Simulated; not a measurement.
# B2+ (quartet): PBE, r2SCAN, PBE0 over a scan of the distance B1–B2, cc-pVTZ, part 2 of 3

Gaussian basis; cc-pVTZ, all electrons in the functionals. Earlier steps stand in the parts before.

### 17 r2SCAN, 1.938 Å

The input, in.yaml:

```yaml
crystal:
  periodic: [false, false, false]
  atoms:
    - {symbol: B, position_ang: [0.000000, 0.000000, 0.000000]}
    - {symbol: B, position_ang: [0.000000, 0.000000, 1.938000]}
basis:
  gaussian: {orbitals: cc-pVTZ}
total_charge: 1
magnetization: {spin_polarized: true, initial_magnetization: 3}
hamiltonian: {xc: {name: r2SCAN}}
```

On the command line:

```console
> dft run in.yaml --threads 1 --pin off --events-out ev --progress --plain --max-ram 2393MiB
```

What it wrote, cut to the lines that bear on the results:

```text
Functional definition: r2SCAN
  name "r2SCAN"
  cite "Furness, Kaplan, Ning, Perdew & Sun, J. Phys. Chem. Lett. 11, 8208 (2020) doi:10.1021/acs.jpclett.0c02405"
  cite "Furness, Kaplan, Ning, Perdew & Sun, J. Phys. Chem. Lett. 11, 9248 (2020) doi:10.1021/acs.jpclett.0c03077"
  parent r2scan
[...]
424 factors; their error is unknown
[...]
mean field -1333.83216173 eV, -49.0174278396 hartree, gradient 1.9e-5 eV, S^2 3.753280; 6 other end points of the search recorded, 0 dependent functions left out
reference -1333.83217554 eV, -49.0174283473 hartree; 6, 3 occupied and 54, 57 virtual orbitals, 424 factors
Total energy: -1333.83217554 eV, -49.0174283473 hartree
```

It took 3.6 s on 1 thread of Arm Neoverse V1, shared host.

From the report: ⟨S²⟩ of the determinant 3.753 (pure quartet: 3.75).

From 1.628 Å: +0.709 eV.

### 18 r2SCAN, 2.296 Å

in.yaml, as its differences from that of step 17:

```diff
@@ -4,3 +4,3 @@
     - {symbol: B, position_ang: [0.000000, 0.000000, 0.000000]}
-    - {symbol: B, position_ang: [0.000000, 0.000000, 1.938000]}
+    - {symbol: B, position_ang: [0.000000, 0.000000, 2.296000]}
 basis:
```

The command is unchanged.

What it wrote, cut to the lines that bear on the results:

```text
Functional definition: r2SCAN
  name "r2SCAN"
  cite "Furness, Kaplan, Ning, Perdew & Sun, J. Phys. Chem. Lett. 11, 8208 (2020) doi:10.1021/acs.jpclett.0c02405"
  cite "Furness, Kaplan, Ning, Perdew & Sun, J. Phys. Chem. Lett. 11, 9248 (2020) doi:10.1021/acs.jpclett.0c03077"
  parent r2scan
[...]
424 factors; their error is unknown
[...]
mean field -1332.40235374 eV, -48.9648833653 hartree, gradient 7.3e-6 eV, S^2 3.753959; 9 other end points of the search recorded, 0 dependent functions left out
reference -1332.40236774 eV, -48.9648838798 hartree; 6, 3 occupied and 54, 57 virtual orbitals, 424 factors
Total energy: -1332.40236774 eV, -48.9648838798 hartree
```

Wall time 6 s (1 thread of Arm Neoverse V1, shared host).

From the report: ⟨S²⟩ of the determinant 3.754 (pure quartet: 3.75).

From 1.628 Å: +2.139 eV.

### 19 r2SCAN, 2.553 Å

in.yaml, as its differences from that of step 18:

```diff
@@ -4,3 +4,3 @@
     - {symbol: B, position_ang: [0.000000, 0.000000, 0.000000]}
-    - {symbol: B, position_ang: [0.000000, 0.000000, 2.296000]}
+    - {symbol: B, position_ang: [0.000000, 0.000000, 2.553000]}
 basis:
```

The command is unchanged.

What it wrote, cut to the lines that bear on the results:

```text
Functional definition: r2SCAN
  name "r2SCAN"
  cite "Furness, Kaplan, Ning, Perdew & Sun, J. Phys. Chem. Lett. 11, 8208 (2020) doi:10.1021/acs.jpclett.0c02405"
  cite "Furness, Kaplan, Ning, Perdew & Sun, J. Phys. Chem. Lett. 11, 9248 (2020) doi:10.1021/acs.jpclett.0c03077"
  parent r2scan
[...]
424 factors; their error is unknown
[...]
mean field -1331.55113800 eV, -48.9336017637 hartree, gradient 2.0e-5 eV, S^2 3.774135; 10 other end points of the search recorded, 0 dependent functions left out
reference -1331.55115224 eV, -48.9336022869 hartree; 6, 3 occupied and 54, 57 virtual orbitals, 424 factors
Total energy: -1331.55115224 eV, -48.9336022869 hartree
```

It took 7 s on 1 thread of Arm Neoverse V1, shared host.

From the report: ⟨S²⟩ of the determinant 3.774 (pure quartet: 3.75).

From 1.628 Å: +2.990 eV.

### 20 r2SCAN, 3.012 Å

The input, in.yaml:

```yaml
crystal:
  periodic: [false, false, false]
  atoms:
    - {symbol: B, position_ang: [0.000000, 0.000000, 0.000000]}
    - {symbol: B, position_ang: [0.000000, 0.000000, 3.012000]}
basis:
  gaussian: {orbitals: cc-pVTZ}
total_charge: 1
magnetization: {spin_polarized: true, initial_magnetization: 3}
hamiltonian: {xc: {name: r2SCAN}}
output: {forces: true}
```

The command is unchanged.

What it wrote, cut to the lines that bear on the results:

```text
Functional definition: r2SCAN
  name "r2SCAN"
  cite "Furness, Kaplan, Ning, Perdew & Sun, J. Phys. Chem. Lett. 11, 8208 (2020) doi:10.1021/acs.jpclett.0c02405"
  cite "Furness, Kaplan, Ning, Perdew & Sun, J. Phys. Chem. Lett. 11, 9248 (2020) doi:10.1021/acs.jpclett.0c03077"
  parent r2scan
[...]
424 factors; their error is unknown
[...]
mean field -1330.86418904 eV, -48.9083568552 hartree, gradient 3.0e-5 eV, S^2 3.770493; 14 other end points of the search recorded, 0 dependent functions left out
[...]
reference -1330.86420387 eV, -48.9083574000 hartree; 6, 3 occupied and 54, 57 virtual orbitals, 424 factors
Total energy: -1330.86420387 eV, -48.9083574000 hartree
Atom 0 at     0.000000     0.000000     0.000000 Å, force     0.000000     0.000000     0.927217 eV/Å
Atom 1 at     0.000000     0.000000     3.012000 Å, force    -0.000000    -0.000000    -0.927217 eV/Å
Dipole moment:    -0.000000    -0.000000    -0.166078 e Å
```

Wall time 9 s (1 thread of Arm Neoverse V1, shared host).

From the report: ⟨S²⟩ of the determinant 3.770 (pure quartet: 3.75).

From 1.628 Å: +3.677 eV.

### 21 r2SCAN, 3.592 Å

in.yaml, as its differences from that of step 20:

```diff
@@ -4,3 +4,3 @@
     - {symbol: B, position_ang: [0.000000, 0.000000, 0.000000]}
-    - {symbol: B, position_ang: [0.000000, 0.000000, 3.012000]}
+    - {symbol: B, position_ang: [0.000000, 0.000000, 3.592000]}
 basis:
```

Launched as before.

What it wrote, cut to the lines that bear on the results:

```text
Functional definition: r2SCAN
  name "r2SCAN"
  cite "Furness, Kaplan, Ning, Perdew & Sun, J. Phys. Chem. Lett. 11, 8208 (2020) doi:10.1021/acs.jpclett.0c02405"
  cite "Furness, Kaplan, Ning, Perdew & Sun, J. Phys. Chem. Lett. 11, 9248 (2020) doi:10.1021/acs.jpclett.0c03077"
  parent r2scan
[...]
424 factors; their error is unknown
[...]
mean field -1330.50028136 eV, -48.8949834944 hartree, gradient 3.1e-5 eV, S^2 3.757872; 17 other end points of the search recorded, 0 dependent functions left out
[...]
reference -1330.50029657 eV, -48.8949840535 hartree; 6, 3 occupied and 54, 57 virtual orbitals, 424 factors
Total energy: -1330.50029657 eV, -48.8949840535 hartree
Atom 0 at     0.000000     0.000000     0.000000 Å, force    -0.000000     0.000000     0.413930 eV/Å
Atom 1 at     0.000000     0.000000     3.592000 Å, force     0.000000    -0.000000    -0.413930 eV/Å
Dipole moment:     0.000000    -0.000000    -0.210251 e Å
```

Wall time 15 s (1 thread of Arm Neoverse V1, shared host).

From the report: ⟨S²⟩ of the determinant 3.758 (pure quartet: 3.75).

From 1.628 Å: +4.041 eV.

### 22 r2SCAN, 4.444 Å

The input, in.yaml:

```yaml
crystal:
  periodic: [false, false, false]
  atoms:
    - {symbol: B, position_ang: [0.000000, 0.000000, 0.000000]}
    - {symbol: B, position_ang: [0.000000, 0.000000, 4.444000]}
basis:
  gaussian: {orbitals: cc-pVTZ}
total_charge: 1
magnetization: {spin_polarized: true, initial_magnetization: 3}
hamiltonian: {xc: {name: r2SCAN}}
```

Same command.

What it wrote, cut to the lines that bear on the results:

```text
Functional definition: r2SCAN
  name "r2SCAN"
  cite "Furness, Kaplan, Ning, Perdew & Sun, J. Phys. Chem. Lett. 11, 8208 (2020) doi:10.1021/acs.jpclett.0c02405"
  cite "Furness, Kaplan, Ning, Perdew & Sun, J. Phys. Chem. Lett. 11, 9248 (2020) doi:10.1021/acs.jpclett.0c03077"
  parent r2scan
[...]
424 factors; their error is unknown
[...]
mean field -1330.30618528 eV, -48.8878505951 hartree, gradient 5.8e-6 eV, S^2 3.752905; 11 other end points of the search recorded, 0 dependent functions left out
reference -1330.30620146 eV, -48.8878511898 hartree; 6, 3 occupied and 54, 57 virtual orbitals, 424 factors
Total energy: -1330.30620146 eV, -48.8878511898 hartree
```

Run time: 17 s. Hardware: 1 thread of Arm Neoverse V1, shared host.

From the report: ⟨S²⟩ of the determinant 3.753 (pure quartet: 3.75).

From 1.628 Å: +4.235 eV.

### 23 r2SCAN, 5.557 Å

in.yaml, as its differences from that of step 22:

```diff
@@ -4,3 +4,3 @@
     - {symbol: B, position_ang: [0.000000, 0.000000, 0.000000]}
-    - {symbol: B, position_ang: [0.000000, 0.000000, 4.444000]}
+    - {symbol: B, position_ang: [0.000000, 0.000000, 5.557000]}
 basis:
```

Launched as before.

What it wrote, cut to the lines that bear on the results:

```text
Functional definition: r2SCAN
  name "r2SCAN"
  cite "Furness, Kaplan, Ning, Perdew & Sun, J. Phys. Chem. Lett. 11, 8208 (2020) doi:10.1021/acs.jpclett.0c02405"
  cite "Furness, Kaplan, Ning, Perdew & Sun, J. Phys. Chem. Lett. 11, 9248 (2020) doi:10.1021/acs.jpclett.0c03077"
  parent r2scan
[...]
424 factors; their error is unknown
[...]
mean field -1330.30634502 eV, -48.8878564654 hartree, gradient 8.0e-6 eV, S^2 3.752221; 18 other end points of the search recorded, 0 dependent functions left out
reference -1330.30636231 eV, -48.8878571007 hartree; 6, 3 occupied and 54, 57 virtual orbitals, 424 factors
Total energy: -1330.30636231 eV, -48.8878571007 hartree
```

Run time: 21 s. Hardware: 1 thread of Arm Neoverse V1, shared host.

From the report: ⟨S²⟩ of the determinant 3.752 (pure quartet: 3.75).

From 1.628 Å: +4.235 eV.

### 24 PBE0, 1.281 Å

The input, in.yaml:

```yaml
crystal:
  periodic: [false, false, false]
  atoms:
    - {symbol: B, position_ang: [0.000000, 0.000000, 0.000000]}
    - {symbol: B, position_ang: [0.000000, 0.000000, 1.281000]}
basis:
  gaussian: {orbitals: cc-pVTZ}
total_charge: 1
magnetization: {spin_polarized: true, initial_magnetization: 3}
hamiltonian: {xc: {name: PBE0}}
output: {forces: true, orbitals: {seedname: orbitals}}
```

Launched as before.

What it wrote, cut to the lines that bear on the results:

```text
Functional definition: PBE0
  name "PBE0"
  cite "Adamo & Barone, J. Chem. Phys. 110, 6158 (1999) doi:10.1063/1.478522"
  cite "Perdew, Burke & Ernzerhof, Phys. Rev. Lett. 77, 3865 (1996) doi:10.1103/PhysRevLett.77.3865"
  parent pbe
[...]
424 factors; their error is unknown
[...]
mean field -1331.48411971 eV, -48.9311388871 hartree, gradient 2.0e-6 eV, S^2 3.769571; 1 other end points of the search recorded, 0 dependent functions left out
[...]
reference -1331.48414952 eV, -48.9311399826 hartree; 6, 3 occupied and 54, 57 virtual orbitals, 424 factors
Total energy: -1331.48414952 eV, -48.9311399826 hartree
Atom 0 at     0.000000     0.000000     0.000000 Å, force     0.000000    -0.000000   -14.408330 eV/Å
Atom 1 at     0.000000     0.000000     1.281000 Å, force    -0.000000     0.000000    14.408330 eV/Å
Dipole moment:     0.000000     0.000000     0.000000 e Å
```

Run time: 0.78 s. Hardware: 1 thread of Arm Neoverse V1, shared host.

From the report: ⟨S²⟩ of the determinant 3.770 (pure quartet: 3.75).

### 25 PBE0, 1.479 Å

in.yaml, as its differences from that of step 24:

```diff
@@ -4,3 +4,3 @@
     - {symbol: B, position_ang: [0.000000, 0.000000, 0.000000]}
-    - {symbol: B, position_ang: [0.000000, 0.000000, 1.281000]}
+    - {symbol: B, position_ang: [0.000000, 0.000000, 1.479000]}
 basis:
```

Same command.

What it wrote, cut to the lines that bear on the results:

```text
Functional definition: PBE0
  name "PBE0"
  cite "Adamo & Barone, J. Chem. Phys. 110, 6158 (1999) doi:10.1063/1.478522"
  cite "Perdew, Burke & Ernzerhof, Phys. Rev. Lett. 77, 3865 (1996) doi:10.1103/PhysRevLett.77.3865"
  parent pbe
[...]
424 factors; their error is unknown
[...]
mean field -1332.94504837 eV, -48.9848270251 hartree, gradient 8.6e-6 eV, S^2 3.768491; 5 other end points of the search recorded, 0 dependent functions left out
[...]
reference -1332.94507851 eV, -48.9848281326 hartree; 6, 3 occupied and 54, 57 virtual orbitals, 424 factors
Total energy: -1332.94507851 eV, -48.9848281326 hartree
Atom 0 at     0.000000     0.000000     0.000000 Å, force     0.000000     0.000000    -3.183024 eV/Å
Atom 1 at     0.000000     0.000000     1.479000 Å, force    -0.000000     0.000000     3.183024 eV/Å
Dipole moment:     0.165178    -0.123212     0.000000 e Å
```

It took 2.6 s on 1 thread of Arm Neoverse V1, shared host.

From the report: ⟨S²⟩ of the determinant 3.768 (pure quartet: 3.75).

### 26 PBE0, 1.628 Å

in.yaml, as its differences from that of step 25:

```diff
@@ -4,3 +4,3 @@
     - {symbol: B, position_ang: [0.000000, 0.000000, 0.000000]}
-    - {symbol: B, position_ang: [0.000000, 0.000000, 1.479000]}
+    - {symbol: B, position_ang: [0.000000, 0.000000, 1.628200]}
 basis:
```

Same command.

What it wrote, cut to the lines that bear on the results:

```text
Functional definition: PBE0
  name "PBE0"
  cite "Adamo & Barone, J. Chem. Phys. 110, 6158 (1999) doi:10.1063/1.478522"
  cite "Perdew, Burke & Ernzerhof, Phys. Rev. Lett. 77, 3865 (1996) doi:10.1103/PhysRevLett.77.3865"
  parent pbe
[...]
424 factors; their error is unknown
[...]
mean field -1333.24155541 eV, -48.9957234577 hartree, gradient 6.5e-6 eV, S^2 3.751450; 4 other end points of the search recorded, 0 dependent functions left out
[...]
reference -1333.24158490 eV, -48.9957245415 hartree; 6, 3 occupied and 54, 57 virtual orbitals, 424 factors
Total energy: -1333.24158490 eV, -48.9957245415 hartree
Atom 0 at     0.000000     0.000000     0.000000 Å, force     0.000000    -0.000000    -0.011741 eV/Å
Atom 1 at     0.000000     0.000000     1.628200 Å, force    -0.000000     0.000000     0.011741 eV/Å
Dipole moment:     0.000000    -0.000000    -0.000000 e Å
```

Wall time 2.4 s (1 thread of Arm Neoverse V1, shared host).

From the report: ⟨S²⟩ of the determinant 3.751 (pure quartet: 3.75).

### 27 PBE0, 1.811 Å

in.yaml, as its differences from that of step 26:

```diff
@@ -4,3 +4,3 @@
     - {symbol: B, position_ang: [0.000000, 0.000000, 0.000000]}
-    - {symbol: B, position_ang: [0.000000, 0.000000, 1.628200]}
+    - {symbol: B, position_ang: [0.000000, 0.000000, 1.811000]}
 basis:
```

Same command.

What it wrote, cut to the lines that bear on the results:

```text
Functional definition: PBE0
  name "PBE0"
  cite "Adamo & Barone, J. Chem. Phys. 110, 6158 (1999) doi:10.1063/1.478522"
  cite "Perdew, Burke & Ernzerhof, Phys. Rev. Lett. 77, 3865 (1996) doi:10.1103/PhysRevLett.77.3865"
  parent pbe
[...]
424 factors; their error is unknown
[...]
mean field -1332.92891150 eV, -48.9842340061 hartree, gradient 3.4e-5 eV, S^2 3.751483; 5 other end points of the search recorded, 0 dependent functions left out
[...]
reference -1332.92894014 eV, -48.9842350583 hartree; 6, 3 occupied and 54, 57 virtual orbitals, 424 factors
Total energy: -1332.92894014 eV, -48.9842350583 hartree
Atom 0 at     0.000000     0.000000     0.000000 Å, force    -0.000000     0.000000     2.999536 eV/Å
Atom 1 at     0.000000     0.000000     1.811000 Å, force     0.000000     0.000000    -2.999536 eV/Å
Dipole moment:    -0.000000     0.000000    -0.000000 e Å
```

It took 2 s on 1 thread of Arm Neoverse V1, shared host.

From the report: ⟨S²⟩ of the determinant 3.751 (pure quartet: 3.75).

From 1.628 Å: +0.313 eV.

Orbitals, density, ELF and potential are computed afterwards from the orbital file.

Frontier orbitals at PBE0/cc-pVTZ (alpha spin), with the share of their density that lies nearest to each atom:

| orbital | energy (eV) | lies on |
| --- | --- | --- |
| HOMO | -14.44 | B1, B2 about 50 % each |
| LUMO | -11.83 | B1, B2 about 50 % each |

ELF in a plane through or near 2 of the atoms.

Ten even steps from '0' (0.00) to '9' (0.98):
```
0000000000000000000000000000
0000000000000000000000000000
0000000000000000000000000000
0000000000000000000000000000
0000011110000000000111100000
0000245532111221112355420000
0001578863123553213688751000
0024899984146886414899984200
0036999981135995311899996300
0047999973833993383799997400
0047999973933993393799997400
0036999981025995201799996300
0024899984135885314899984200
0001578763123553213678751000
0000245532111221112355420000
0000011110000000000111100000
0000000000000000000000000000
0000000000000000000000000000
0000000000000000000000000000
0000000000000000000000000000
```
The map spans 7.0 Å across and 5.2 Å up, centred on the molecule. Atoms in the plane (x, y in Å): B1 (-0.9, 0.0), B2 (0.9, 0.0).

log10 of the density (e/Å³) in the same plane.

Ten even steps from ' ' (-4.0) to '@' (1.2):
```
                                                        
            ................................            
        ....::::::::::::::::::::::::::::::::....        
      ....::::----------------------------::::......    
    ....::::------====================------::::....    
  ....::----==========++++++++++++==========----::....  
  ..::::--==++++++++++++++++++++++++++++++++==--::::..  
....::--==++++****************************++++==--::....
..::----==++****####%%############%%####****++==----::..
..::----==++****##@@@@%%########%%@@@@##****++==----::..
..::----==++****##@@@@%%########%%@@@@##****++==----::..
..::----==++****########################****++==----::..
....::--==++++****************************++++==--::..  
  ..::::--==++++++++++++++++++++++++++++++++==--::::..  
  ....::----==========++++++++++++==========----::....  
    ....::::--------------====--------------::::....    
    ......::::----------------------------::::......    
        ....::::::::::::::::::::::::::::::::....        
            ................................            
                                                        
```
The map spans 7.0 Å across and 5.2 Å up, centred on the molecule. Atoms in the plane (x, y in Å): B1 (-0.9, 0.0), B2 (0.9, 0.0).

On the surface of density 0.002 e/bohr³ the electrostatic potential runs from 6.08 to 8.93 V.

The spin density lies nearest to B1, B2 about 50 % each.

### 28 PBE0, 1.938 Å

The input, in.yaml:

```yaml
crystal:
  periodic: [false, false, false]
  atoms:
    - {symbol: B, position_ang: [0.000000, 0.000000, 0.000000]}
    - {symbol: B, position_ang: [0.000000, 0.000000, 1.938000]}
basis:
  gaussian: {orbitals: cc-pVTZ}
total_charge: 1
magnetization: {spin_polarized: true, initial_magnetization: 3}
hamiltonian: {xc: {name: PBE0}}
output: {orbitals: {seedname: orbitals}}
```

The command is unchanged.

What it wrote, cut to the lines that bear on the results:

```text
Functional definition: PBE0
  name "PBE0"
  cite "Adamo & Barone, J. Chem. Phys. 110, 6158 (1999) doi:10.1063/1.478522"
  cite "Perdew, Burke & Ernzerhof, Phys. Rev. Lett. 77, 3865 (1996) doi:10.1103/PhysRevLett.77.3865"
  parent pbe
[...]
424 factors; their error is unknown
[...]
mean field -1332.48286448 eV, -48.9678420803 hartree, gradient 4.4e-6 eV, S^2 3.751532; 1 other end points of the search recorded, 0 dependent functions left out
reference -1332.48289282 eV, -48.9678431218 hartree; 6, 3 occupied and 54, 57 virtual orbitals, 424 factors
Total energy: -1332.48289282 eV, -48.9678431218 hartree
```

Wall time 0.66 s (1 thread of Arm Neoverse V1, shared host).

From the report: ⟨S²⟩ of the determinant 3.752 (pure quartet: 3.75).

From 1.628 Å: +0.759 eV.

(Part 2 of 3 ends here.)
